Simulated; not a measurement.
# The cluster LaF₃: a spread of methods and bases

How do the results and run time of the cluster LaF₃ respond when the settings are drawn wide?

Program: an electronic-structure code, Gaussian basis. Level of theory: the settings change from run to run. These are calculated values, not measurements.

1 further run of the same task is left out (set aside as unsound or not needed).

### Step 1. The molecule

The structure was relaxed beforehand with r2SCAN-D4 in a triple-zeta def2 set. La takes a core potential in def2 sets; no spin-orbit term is included.

4 atoms, charge 0, spin multiplicity 1.

Atoms are counted from 1 here; the program's logs count them from 0.

Bond lengths: La1–F2 2.150 Å, La1–F3 2.150 Å, La1–F4 2.150 Å. Angles: F2–La1–F3 113.6°, F2–La1–F4 113.6°, F3–La1–F4 113.6°.

### Step 2. wPBEh/def2-TZVP

Input file in.yaml:

```yaml
crystal:
  periodic: [false, false, false]
  atoms:
    - {symbol: La, position_ang: [-0.269483, 0.310289, -0.061550]}
    - {symbol: F, position_ang: [-0.293057, -0.031296, 2.060768]}
    - {symbol: F, position_ang: [-1.047306, -1.334429, -1.206704]}
    - {symbol: F, position_ang: [1.609857, 1.055436, -0.792514]}
basis:
  gaussian: {orbitals: def2-TZVP}
hamiltonian: {xc: {name: wPBEh}}
output: {forces: true}
```

Started as:

```sh
> dft run in.yaml --threads 4 --pin off --events-out ev --progress --plain --max-ram 3916MiB
```

Output:

```text
Functional definition: wPBEh
  name "wPBEh"
  cite "Heyd, Scuseria & Ernzerhof, J. Chem. Phys. 118, 8207 (2003) doi:10.1063/1.1564060"
  cite "Krukau, Vydrov, Izmaylov & Scuseria, J. Chem. Phys. 125, 224106 (2006) doi:10.1063/1.2404663"
  cite "Heyd & Scuseria, J. Chem. Phys. 120, 7274 (2004) doi:10.1063/1.1668634"
  cite "Ernzerhof & Perdew, J. Chem. Phys. 109, 3313 (1998) doi:10.1063/1.476928"
  cite "Perdew, Burke & Ernzerhof, Phys. Rev. Lett. 77, 3865 (1996) doi:10.1103/PhysRevLett.77.3865"
  parent pbe
  parameter a = 0.25
  parameter omega = 0.11/bohr
  exchange = wpbe_x - a*pbe_x_sr(omega) + a*exact_x_sr(omega)
  correlation = pbe_c
822 factors; their error is unknown
72 factors; integrals over basis functions are off by at most 1.4e-5 eV
mean field evaluation 1: about -9004.7495 eV, gradient 7.5e1 eV
mean field evaluation 2: about -8949.3407 eV, gradient 2.0e2 eV
mean field evaluation 4: about -9013.3004 eV, gradient 3.2e0 eV
mean field evaluation 8: about -9013.3204 eV, gradient 3.1e-2 eV
mean field evaluation 16: about -9013.3710 eV, gradient 1.6e-5 eV
mean field -9013.37100761 eV, -331.2352750474 hartree, gradient 1.7e-5 eV, S^2 0.000000; 0 other end points of the search recorded, 0 dependent functions left out
the calculation of the forces begins
reference -9013.37108597 eV, -331.2352779269 hartree; 19, 19 occupied and 114, 114 virtual orbitals, 822 factors
Total energy: -9013.37108597 eV, -331.2352779269 hartree
Atom 0 at    -0.269483     0.310289    -0.061550 Å, force     0.093739    -0.107959     0.021431 eV/Å
Atom 1 at    -0.293057    -0.031296     2.060768 Å, force    -0.014728     0.032865    -0.095233 eV/Å
Atom 2 at    -1.047306    -1.334429    -1.206704 Å, force     0.017859     0.089146     0.045855 eV/Å
Atom 3 at     1.609857     1.055436    -0.792514 Å, force    -0.096870    -0.014052     0.027947 eV/Å
Dipole moment:    -0.634325     0.730374    -0.144875 e Å
```

Run time: 1.7 s. Hardware: 4 threads of Arm Neoverse V1, shared host.

Largest force 0.145 eV/Å, dipole 4.70 D.

### Step 3. RPA/def2-mTZVP

Set apart from the defaults: atoms shaken by 0.03 Å, high accuracy.

Input file in.yaml:

```yaml
crystal:
  periodic: [false, false, false]
  atoms:
    - {symbol: La, position_ang: [-0.287591, 0.270582, -0.104549]}
    - {symbol: F, position_ang: [-0.302001, -0.007600, 2.087297]}
    - {symbol: F, position_ang: [-1.047627, -1.357694, -1.169407]}
    - {symbol: F, position_ang: [1.666710, 1.048574, -0.820623]}
basis:
  gaussian: {orbitals: def2-mTZVP}
hamiltonian: {xc: {name: HF}}
correlation: {method: rpa}
accuracy: high
scf: {omitted_lower_state_checks: [starts]}
```

Same command.

Output:

```text
Functional definition: HF
  name "HF"
  cite "Fock, Z. Phys. 61, 126 (1930) doi:10.1007/BF01340294"
  parent pbe
  exchange = exact_x
  correlation = 0
these checks for a lower state are left out or cut short: starts
1714 factors; integrals over basis functions are off by at most 1.9e-8 eV
mean field evaluation 1: about -8968.8208 eV, gradient 6.1e1 eV
mean field evaluation 2: about -8968.8478 eV, gradient 6.1e1 eV
mean field evaluation 4: about -8974.8036 eV, gradient 1.6e0 eV
mean field evaluation 8: about -8974.8192 eV, gradient 1.7e-1 eV
mean field -8974.81931853 eV, -329.8185266049 hartree, gradient 2.6e-8 eV, S^2 0.000000; 0 other end points of the search recorded, 0 dependent functions left out
3 core orbitals not correlated: weight in the atoms' cores, before any rotation towards them, 1.000 or more for the frozen orbitals, at most 0.000 for the correlated occupied ones
reference -8974.81931853 eV, -329.8185266049 hartree; 16, 16 occupied and 71, 71 virtual orbitals, 1714 factors
Total energy: -8997.05221743 eV, -330.6355705695 hartree
Checks for a lower state left out: starts
```

It took 1.8 s on 4 threads of Arm Neoverse V1, shared host.

### Step 4. wB97X/def2-SVP

Set apart from the defaults: multiplicity 3, atoms shaken by 0.03 Å.

Input file in.yaml:

```yaml
crystal:
  periodic: [false, false, false]
  atoms:
    - {symbol: La, position_ang: [-0.259410, 0.335399, -0.059644]}
    - {symbol: F, position_ang: [-0.261205, -0.037211, 2.073567]}
    - {symbol: F, position_ang: [-1.004545, -1.401586, -1.180847]}
    - {symbol: F, position_ang: [1.586686, 1.061459, -0.811358]}
basis:
  gaussian: {orbitals: def2-SVP}
magnetization: {spin_polarized: true, initial_magnetization: 2}
hamiltonian: {xc: {name: wB97X}}
output: {forces: true}
```

The command is unchanged.

Output, cut to the lines that bear on the results:

```text
Functional definition: wB97X
  name "wB97X"
  cite "Chai & Head-Gordon, J. Chem. Phys. 128, 084106 (2008) doi:10.1063/1.2834918"
  cite "Becke, J. Chem. Phys. 107, 8554 (1997) doi:10.1063/1.475007"
[...]
  # The coefficients of nought are those of the uniform gas.
[...]
      + exact_x_lr(omega)
[...]
      + integral(e_c_pw_opposite_spin*poly(b97_u_opposite, 1, cos1, cos2, cos3, cos4))
689 factors; integrals over basis functions are off by at most 6.2e-4 eV
155 factors; integrals over basis functions are off by at most 3.6e-5 eV
[...]
mean field -9001.39288428 eV, -330.7950871340 hartree, gradient 2.6e-6 eV, S^2 2.013407; 6 other end points of the search recorded, 0 dependent functions left out
[...]
reference -9001.39284315 eV, -330.7950856225 hartree; 20, 18 occupied and 54, 56 virtual orbitals, 689 factors
Total energy: -9001.39284315 eV, -330.7950856225 hartree
Atom 0 at    -0.259410     0.335399    -0.059644 Å, force     0.062189     0.123094     0.372894 eV/Å
Atom 1 at    -0.261205    -0.037211     2.073567 Å, force    -0.326731    -0.094946     0.514864 eV/Å
Atom 2 at    -1.004545    -1.401586    -1.180847 Å, force    -0.350970    -0.474703    -0.337154 eV/Å
Atom 3 at     1.586686     1.061459    -0.811358 Å, force     0.615512     0.446555    -0.550604 eV/Å
Dipole moment:     0.017882    -0.099116     0.015141 e Å
```

It took 20 s on 4 threads of Arm Neoverse V1, shared host.

Largest force 0.939 eV/Å, dipole 0.49 D, ⟨S²⟩ 2.013.

### Step 5. All runs side by side

| level | charge | multiplicity | geometry | functions | energy (eV) | time |
| --- | --- | --- | --- | --- | --- | --- |
| wPBEh/def2-TZVP | 0 | 1 | relaxed | 133 | -9013.371 | 1.7 s |
| RPA/def2-mTZVP | 0 | 1 | shaken | 90 | -8997.052 | 1.8 s |
| wB97X/def2-SVP | 0 | 3 | shaken | 74 | -9001.393 | 20 s |

### Step 6. What came out

| quantity | value |
| --- | --- |
| runs | 3 |
| quickest | wPBEh/def2-TZVP, 1.7 s |
| slowest | wB97X/def2-SVP, 20 s |

The runs differ in state or geometry as well as level, so their energies can't be set against each other. Run time spans a factor of 12, from wPBEh/def2-TZVP to wB97X/def2-SVP. The jobs differ in tasks and options as well as level. At the r2SCAN-D4/def2-TZVP geometry and in the same state, runs without warnings or point charges leave forces up to 0.14 eV/Å (wPBEh/def2-TZVP).
